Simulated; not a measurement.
# SiH₃+ (singlet): correlated methods under varied settings

Aim: run SiH₃+ (singlet) at one geometry under a spread of methods and options, and see what each costs and gives.

Method: the settings change from run to run; program: unnamed code, Gaussian basis.

21 further runs of the same task are left out: 2 for a known fault of the program, 8 that didn't finish, 11 set aside as unsound or not needed.

### Step 1. The geometry

The geometry is a PBE0/def2-TZVP stationary point (not a proven minimum) of the parent state, kept for this charge and spin.

4 atoms, charge 1, spin multiplicity 1.

Atoms are counted from 1 here; the program's logs count them from 0.

Bond lengths: Si1–H2 1.492 Å, Si1–H3 1.694 Å, Si1–H4 1.694 Å. Angles: H2–Si1–H3 105.3°, H2–Si1–H4 105.3°, H3–Si1–H4 30.1°.

Coordinates:

```xyz
4

Si    0.0000    0.0677   -0.0787
H     0.0000   -1.2255   -0.8234
H     0.4393   -0.3298    1.5083
H    -0.4393   -0.3298    1.5083
```

### Step 2. BCCD(T) on UHF/def2-SVP

The input, in.yaml:

```yaml
crystal:
  periodic: [false, false, false]
  atoms:
    - {symbol: Si, position_ang: [0.000000, 0.067650, -0.078712]}
    - {symbol: H, position_ang: [0.000000, -1.225497, -0.823444]}
    - {symbol: H, position_ang: [0.439321, -0.329762, 1.508342]}
    - {symbol: H, position_ang: [-0.439321, -0.329762, 1.508342]}
basis:
  gaussian: {orbitals: def2-SVP}
total_charge: 1
magnetization: {spin_polarized: true, initial_magnetization: 0}
correlation: {method: bccd_t, electrons: outside_noble_gas}
accuracy: high
```

Command:

```bash
> dft run in.yaml --threads 1 --pin off --events-out ev --progress --plain --max-ram 2393MiB
```

The log of the run:

```text
Functional definition: HF
  name "HF"
  cite "Fock, Z. Phys. 61, 126 (1930) doi:10.1007/BF01340294"
  parent pbe
  exchange = exact_x
  correlation = 0
619 factors; integrals over basis functions are off by at most 3.3e-9 eV
mean field evaluation 1: about -7894.7293 eV, gradient 6.6e0 eV
mean field evaluation 2: about -7894.7313 eV, gradient 6.6e0 eV
mean field evaluation 4: about -7895.1729 eV, gradient 2.7e-1 eV
mean field evaluation 8: about -7895.1740 eV, gradient 1.6e-7 eV
mean field evaluation 16: about -7895.5267 eV, gradient 7.3e-3 eV
mean field evaluation 32: about -7895.1740 eV, gradient 8.6e-4 eV
mean field evaluation 64: about -7895.4739 eV, gradient 1.7e0 eV
mean field evaluation 96: about -7895.4705 eV, gradient 9.4e-1 eV
mean field evaluation 128: about -7895.4229 eV, gradient 8.8e-1 eV
mean field evaluation 160: about -7894.7056 eV, gradient 6.4e-4 eV
mean field evaluation 192: about -7894.7055 eV, gradient 2.8e-2 eV
mean field -7895.52677001 eV, -290.1552570177 hartree, gradient 2.0e-8 eV, S^2 0.669529; 8 other end points of the search recorded, 0 dependent functions left out
determinant -7895.52677001 eV, -290.1552570177 hartree, with singles and doubles -7898.46325666 eV, -290.2631709116 hartree
determinant -7894.70556168 eV, -290.1250781680 hartree, with singles and doubles -7897.73207121 eV, -290.2363003420 hartree
5 core orbitals not correlated: weight in the atoms' cores, before any rotation towards them, 1.000 or more for the frozen orbitals, at most 0.000 for the correlated occupied ones
reference -7895.52677001 eV, -290.1552570177 hartree; 3, 3 occupied and 25, 25 virtual orbitals, 619 factors
second order -2.15277516 eV of doubles, -0.00000000 eV of singles
cycle   1  -2.97296196 eV  change   -3.6e-2 eV  update   1.7e-2
cycle   2  -2.96626299 eV  change    6.7e-3 eV  update   1.2e-2
cycle   3  -2.97457845 eV  change   -8.3e-3 eV  update   1.1e-2
cycle   4  -3.01440758 eV  change   -4.0e-2 eV  update   9.6e-3
cycle   5  -3.01708295 eV  change   -2.7e-3 eV  update   8.9e-3
cycle   6  -3.05908592 eV  change   -4.2e-2 eV  update   8.5e-3
cycle   7  -3.03868299 eV  change    2.0e-2 eV  update   8.6e-3
cycle   8  -3.05598210 eV  change   -1.7e-2 eV  update   6.3e-3
cycle   9  -2.99755648 eV  change    5.8e-2 eV  update   6.7e-3
cycle  10  -3.02643336 eV  change   -2.9e-2 eV  update   3.5e-3
cycle  11  -3.01265678 eV  change    1.4e-2 eV  update   1.9e-3
cycle  12  -3.02802778 eV  change   -1.5e-2 eV  update   2.1e-3
cycle  13  -3.01584375 eV  change    1.2e-2 eV  update   7.2e-4
cycle  14  -3.03493526 eV  change   -1.9e-2 eV  update   1.2e-3
cycle  15  -3.02762270 eV  change    7.3e-3 eV  update   6.4e-4
cycle  16  -3.02751408 eV  change    1.1e-4 eV  update   1.3e-4
cycle  17  -3.02858485 eV  change   -1.1e-3 eV  update   1.2e-4
cycle  18  -3.02876286 eV  change   -1.8e-4 eV  update   1.9e-5
cycle  19  -3.02865353 eV  change    1.1e-4 eV  update   1.1e-5
cycle  20  -3.02865152 eV  change    2.0e-6 eV  update   3.1e-6
cycle  21  -3.02865978 eV  change   -8.3e-6 eV  update   1.2e-6
cycle  22  -3.02865977 eV  change    1.8e-8 eV  update   2.9e-7
cycle  23  -3.02865987 eV  change   -1.0e-7 eV  update   1.2e-7
cycle  24  -3.02865995 eV  change   -8.1e-8 eV  update   5.8e-8
cycle  25  -3.02865990 eV  change    5.1e-8 eV  update   2.9e-8
cycle  26  -3.02865988 eV  change    2.1e-8 eV  update   1.3e-8
cycle  27  -3.02865987 eV  change    8.1e-9 eV  update   7.9e-9
cycle  28  -3.02865987 eV  change   -1.8e-9 eV  update   5.2e-9
cycle  29  -3.02865987 eV  change  -6.0e-10 eV  update   3.9e-9
cycle  30  -3.02865987 eV  change    1.4e-9 eV  update   2.3e-9
cycle  31  -3.02865987 eV  change  -6.7e-10 eV  update  8.8e-10
cycle  32  -3.02865987 eV  change  -1.5e-10 eV  update  3.8e-10
perturbative correction -0.06265052 eV, -0.0023023641 hartree
Total energy: -7898.61808040 eV, -290.2688605791 hartree
```

Run time: 1.4 s. Hardware: 1 thread of Arm Neoverse V2, shared host.

From the report: ⟨S²⟩ of the determinant 0.670 (pure singlet: 0.00); correlation -3.0913 eV; largest double amplitude 0.12. The determinant is far from a pure spin state, so its energy mixes those of several spin states (harmless only where they are near-degenerate, as at dissociation).

### Step 3. BCCD on UHF/cc-pVDZ

Edit in.yaml of step 2 so:

```diff
@@ -8,6 +8,7 @@
 basis:
-  gaussian: {orbitals: def2-SVP}
+  gaussian: {orbitals: cc-pVDZ}
 total_charge: 1
 magnetization: {spin_polarized: true, initial_magnetization: 0}
-correlation: {method: bccd_t, electrons: outside_noble_gas}
-accuracy: high
+correlation: {method: bccd, electrons: outside_noble_gas}
+scf: {lower_state_search: full}
+output: {forces: true}
```

Launched as before.

The log of the run:

```text
Functional definition: HF
  name "HF"
  cite "Fock, Z. Phys. 61, 126 (1930) doi:10.1007/BF01340294"
  parent pbe
  exchange = exact_x
  correlation = 0
315 factors; integrals over basis functions are off by at most 1.2e-3 eV
mean field evaluation 1: about -7897.3105 eV, gradient 6.5e0 eV
mean field evaluation 2: about -7897.3115 eV, gradient 6.5e0 eV
mean field evaluation 4: about -7897.7530 eV, gradient 2.7e-1 eV
mean field evaluation 8: about -7897.7541 eV, gradient 1.4e-4 eV
mean field evaluation 16: about -7898.1063 eV, gradient 9.2e-3 eV
mean field evaluation 32: about -7897.7541 eV, gradient 2.0e-5 eV
mean field evaluation 64: about -7897.2696 eV, gradient 3.3e-6 eV
mean field evaluation 96: about -7897.7541 eV, gradient 2.1e-4 eV
mean field evaluation 128: about -7898.1049 eV, gradient 4.1e-2 eV
mean field evaluation 160: about -7897.2696 eV, gradient 5.2e-3 eV
mean field evaluation 192: about -7897.7377 eV, gradient 8.7e-1 eV
mean field evaluation 224: about -7897.2696 eV, gradient 3.2e-3 eV
mean field -7898.10633491 eV, -290.2500542792 hartree, gradient 1.7e-6 eV, S^2 0.667055; 10 other end points of the search recorded, 0 dependent functions left out
determinant -7898.10633491 eV, -290.2500542792 hartree, with singles and doubles -7901.05697953 eV, -290.3584884689 hartree
determinant -7897.26961251 eV, -290.2193052982 hartree, with singles and doubles -7900.29785075 eV, -290.3305910009 hartree
5 core orbitals not correlated: weight in the atoms' cores, before any rotation towards them, 1.000 or more for the frozen orbitals, at most 0.000 for the correlated occupied ones
reference -7898.10633491 eV, -290.2500542792 hartree; 3, 3 occupied and 25, 25 virtual orbitals, 315 factors
second order -2.14632159 eV of doubles, -0.00000000 eV of singles
cycle   1  -2.99154841 eV  change   -4.1e-2 eV  update   1.8e-2
cycle   2  -2.98304076 eV  change    8.5e-3 eV  update   1.3e-2
cycle   3  -2.99148228 eV  change   -8.4e-3 eV  update   1.1e-2
cycle   4  -3.03234758 eV  change   -4.1e-2 eV  update   9.9e-3
cycle   5  -3.03714259 eV  change   -4.8e-3 eV  update   9.0e-3
cycle   6  -3.07139624 eV  change   -3.4e-2 eV  update   8.5e-3
cycle   7  -3.02938793 eV  change    4.2e-2 eV  update   8.0e-3
cycle   8  -3.12912191 eV  change   -1.0e-1 eV  update   4.4e-3
cycle   9  -3.05690138 eV  change    7.2e-2 eV  update   9.8e-3
cycle  10  -3.08732317 eV  change   -3.0e-2 eV  update   2.3e-3
cycle  11  -3.06940305 eV  change    1.8e-2 eV  update   4.3e-3
cycle  12  -3.04396727 eV  change    2.5e-2 eV  update   2.5e-3
cycle  13  -3.05381093 eV  change   -9.8e-3 eV  update   5.0e-4
cycle  14  -3.04789849 eV  change    5.9e-3 eV  update   8.3e-4
cycle  15  -3.04545933 eV  change    2.4e-3 eV  update   2.1e-4
cycle  16  -3.04577333 eV  change   -3.1e-4 eV  update   5.8e-5
cycle  17  -3.04591980 eV  change   -1.5e-4 eV  update   1.9e-5
cycle  18  -3.04595642 eV  change   -3.7e-5 eV  update   5.7e-6
cycle  19  -3.04594638 eV  change    1.0e-5 eV  update   2.2e-6
cycle  20  -3.04594401 eV  change    2.4e-6 eV  update   7.8e-7
cycle  21  -3.04594427 eV  change   -2.6e-7 eV  update   4.3e-7
the calculation of the forces begins
Total energy: -7901.15227918 eV, -290.3619906666 hartree
Atom 0 at     0.000000     0.067650    -0.078712 Å, force    -0.000000     2.868827    -4.381740 eV/Å
Atom 1 at     0.000000    -1.225497    -0.823444 Å, force     0.000000    -0.915610     0.755381 eV/Å
Atom 2 at     0.439321    -0.329762     1.508342 Å, force    -2.430685    -0.976609     1.813180 eV/Å
Atom 3 at    -0.439321    -0.329762     1.508342 Å, force     2.430685    -0.976609     1.813180 eV/Å
Dipole moment:     0.000000    -0.246653     0.470973 e Å
```

It took 1.4 s on 1 thread of Arm Neoverse V2, shared host.

From the report: ⟨S²⟩ of the determinant 0.667 (pure singlet: 0.00); correlation -3.0459 eV; largest double amplitude 0.12. The determinant is far from a pure spin state, so its energy mixes those of several spin states (harmless only where they are near-degenerate, as at dissociation).

### Step 4. CCSDT on RHF/cc-pVDZ

The input, in.yaml:

```yaml
crystal:
  periodic: [false, false, false]
  atoms:
    - {symbol: Si, position_ang: [0.000000, 0.067650, -0.078712]}
    - {symbol: H, position_ang: [0.000000, -1.225497, -0.823444]}
    - {symbol: H, position_ang: [0.439321, -0.329762, 1.508342]}
    - {symbol: H, position_ang: [-0.439321, -0.329762, 1.508342]}
basis:
  gaussian: {orbitals: cc-pVDZ, fitting: {mean_field: def2-universal-jkfit}, point_charges: [{charge: 0.50, position_ang: [4.260, -0.247, 0.631]}]}
total_charge: 1
magnetization: {spin_polarized: false}
correlation: {method: ccsdt, electrons: all}
scf: {omitted_lower_state_checks: [cluster_reference]}
```

The command is unchanged.

The log of the run:

```text
Functional definition: HF
  name "HF"
  cite "Fock, Z. Phys. 61, 126 (1930) doi:10.1007/BF01340294"
  parent pbe
  exchange = exact_x
  correlation = 0
these checks for a lower state are left out or cut short: cluster_reference
182 factors; integrals over basis functions are off by at most 3.6e-1 eV
mean field evaluation 1: about -7895.5984 eV, gradient 9.2e0 eV
mean field evaluation 2: about -7896.0100 eV, gradient 2.1e0 eV
mean field evaluation 4: about -7896.0392 eV, gradient 8.3e-2 eV
mean field -7896.03934727 eV, -290.1740938844 hartree, gradient 1.2e-6 eV, S^2 0.000000; 0 other end points of the search recorded, 0 dependent functions left out; unrestricted orbitals would lower it
reference -7896.03934727 eV, -290.1740938844 hartree; 8, 8 occupied and 25, 25 virtual orbitals, 182 factors
second order -2.70147255 eV of doubles, -0.00000000 eV of singles
cycle   1  -3.27457009 eV  change   -5.7e-1 eV  update   7.0e-2
cycle   2  -3.63150118 eV  change   -3.6e-1 eV  update   3.5e-2
cycle   3  -3.64664173 eV  change   -1.5e-2 eV  update   1.3e-2
cycle   4  -3.65742965 eV  change   -1.1e-2 eV  update   7.4e-3
cycle   5  -3.65742037 eV  change    9.3e-6 eV  update   3.9e-3
cycle   6  -3.65805512 eV  change   -6.3e-4 eV  update   1.7e-3
cycle   7  -3.65948475 eV  change   -1.4e-3 eV  update   7.5e-4
cycle   8  -3.65957659 eV  change   -9.2e-5 eV  update   3.0e-4
cycle   9  -3.65934201 eV  change    2.3e-4 eV  update   1.2e-4
cycle  10  -3.65936908 eV  change   -2.7e-5 eV  update   4.8e-5
cycle  11  -3.65938328 eV  change   -1.4e-5 eV  update   2.4e-5
cycle  12  -3.65938832 eV  change   -5.0e-6 eV  update   1.3e-5
cycle  13  -3.65937892 eV  change    9.4e-6 eV  update   9.4e-6
cycle  14  -3.65937122 eV  change    7.7e-6 eV  update   5.7e-6
cycle  15  -3.65937433 eV  change   -3.1e-6 eV  update   3.0e-6
cycle  16  -3.65937758 eV  change   -3.2e-6 eV  update   1.4e-6
cycle  17  -3.65937774 eV  change   -1.6e-7 eV  update   5.7e-7
Total energy: -7899.69872501 eV, -290.3085735359 hartree
Checks for a lower state left out: cluster_reference
```

It took 6 s on 1 thread of Arm Neoverse V2, shared host.

From the report: correlation -3.6594 eV; T1 0.008; largest double amplitude 0.15.

### Step 5. The runs in one table

Where basis and cores are those of an earlier FCI/cc-pVDZ run (-7901.2365 eV), and the state is the same kind, the miss against it is given.

```
                                       level         correlated  functions  energy (eV)  from FCI (meV)   time
                     BCCD(T) on UHF/def2-SVP  outside noble gas         33   -7898.6181                  1.4 s
                         BCCD on UHF/cc-pVDZ  outside noble gas         33   -7901.1523            84.2  1.4 s
CCSDT on RHF/cc-pVDZ (beside a point charge)                all         33   -7899.6987                    6 s
```

### Step 6. Outcome

| quantity | value |
| --- | --- |
| runs | 3 |
| quickest | BCCD(T) on UHF/def2-SVP, 1.4 s |
| slowest | CCSDT on RHF/cc-pVDZ (beside a point charge), 6 s |

Total energies in different bases, with other cores or another treatment of relativity can't be set against each other. CCSDT on RHF/cc-pVDZ (beside a point charge) took 4 times as long as BCCD(T) on UHF/def2-SVP; the jobs differ in more than the method.
